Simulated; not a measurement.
Data sheet: Ge (DFT)

Ge:
```cif
data_Ge8
_chemical_formula_sum 'Ge8'
_space_group_name_H-M_alt 'Fd-3m :1'
_space_group_IT_number 227
_space_group_name_Hall 'F 4d 2 3 -1d'
_cell_length_a 5.67195
_cell_length_b 5.67195
_cell_length_c 5.67195
_cell_angle_alpha 90.000
_cell_angle_beta 90.000
_cell_angle_gamma 90.000
loop_
_atom_site_label
_atom_site_type_symbol
_atom_site_symmetry_multiplicity
_atom_site_Wyckoff_symbol
_atom_site_fract_x
_atom_site_fract_y
_atom_site_fract_z
_atom_site_occupancy
Ge1 Ge 8 b 0.50000 0.50000 0.50000 1
```
(The calculation used a cell of 2 atoms; values per cell refer to that cell.)

Space group Fd-3m (No. 227), diamond; conventional cell a = b = c = 5.6720 Å, α = β = γ = 90.00°.

Method: DFT-r²SCAN with PAW potentials. Structure relaxed to zero pressure with the same functional. Other levels are named where they apply.

Cell and energy:

Volume per atom: 22.81 Å³
Density: 5.29 g/cm³

Electronic structure:

- Band gap = 0.37 eV (direct)
- Valence-band maximum = at Γ
- Conduction-band minimum = at Γ
- Electron effective mass = 0.017 mₑ (isotropic)
- Electron effective mass with spin–orbit coupling = 0.015 mₑ (isotropic)
- Hole effective mass, band 1 of 3 at the edge = 0.21 along [100], 1.6 along [110], 0.51 along [111] (mₑ)
- Hole effective mass, band 2 of 3 at the edge = 0.21 along [100], 0.21 along [110], 0.51 along [111] (mₑ)
- Hole effective mass, band 3 of 3 at the edge = 0.017 along [100], 0.016 along [110], 0.016 along [111] (mₑ)
- Hole effective mass with spin–orbit coupling, band 1 of 2 at the edge = 0.20 along [100], 0.37 along [110], 0.50 along [111] (mₑ)
- Hole effective mass with spin–orbit coupling, band 2 of 2 at the edge = 0.019 along [100], 0.018 along [110], 0.018 along [111] (mₑ)
- HSE06 gap on the r²SCAN cell = 0.78 eV
- Gap with spin–orbit coupling = 0.28 eV
- Z2 indices of the occupied bands with spin–orbit coupling = 0;(000)

Mechanics:

* **Bulk modulus (Birch–Murnaghan fit)**: 71.0 GPa
* **Pressure derivative B′**: 5.0
* **Elastic constants (relaxed ions, GPa)**: C11 = 128, C12 = 44.2, C44 = 67.7
* **Mechanical stability**: stable (all eigenvalues of C positive)
* **Hill bulk and shear moduli**: 72.0 and 55.8 GPa
* **Young's modulus**: 133 GPa
* **Poisson's ratio**: 0.19
* **Debye temperature from the elastic constants**: 376 K

Phonons:

- Highest zone-centre frequency = 298 cm⁻¹
- Zone-centre stability = no imaginary mode at Γ
- Dynamical stability on the path = stable (no imaginary branch)
- Zero-point energy = 35.6 meV/atom
- Vibrational entropy at 300 K = 31.3 J/(K·mol of atoms)

Measured values beside these (the calculation is for a static lattice, so differences also hold thermal and zero-point effects unless the basis says static lattice):

```tsv
quantity	measured	r²SCAN	basis and source
gap (eV)	0.79	0.37 (0.28 with spin–orbit coupling); HSE06 0.78	static lattice; measured zero-point renormalisation of 52 meV added back; as given in Anna Miglio, Véronique Brousseau-Couture, Emile Godbout et al., npj Computational Materials (2020), arXiv:2011.12765
a (Å)	5.644	5.672	static lattice; 0 K; static lattice: zero-point anharmonic expansion removed; as given in Daniel Mejia-Rodriguez, S. B. Trickey, Physical review. B. (2018), arXiv:1807.09216
B₀ (GPa)	77.3	71.0	static lattice; 0 K; low-temperature value with the zero-point effect removed; as given in arXiv:2110.11888
K_Hill (GPa)	75.8	72.0	temperature not stated; as given in Cormac Toher, Corey Oses, Jose J. Plata et al., Physical Review Materials (2017), arXiv:1611.05714
G_Hill (GPa)	55.3	55.8	temperature not stated; as given in Cormac Toher, Corey Oses, Jose J. Plata et al., Physical Review Materials (2017), arXiv:1611.05714
C11 (GPa)	131	128	0 K or low temperature; as given in arXiv:2110.11888
C12 (GPa)	49.0	44.2	0 K or low temperature; as given in arXiv:2110.11888
C44 (GPa)	68.0	67.7	0 K or low temperature; as given in arXiv:2110.11888
```

Symmetry was held in the r²SCAN relaxation. Scalar-relativistic: spin–orbit coupling is off unless named, which matters more the heavier the elements.

Potentials: the earlier of the program's two PAW sets. The files were generated under PBE; for other functionals the program regenerates the frozen cores, and for LDA and PBEsol the local potential too.
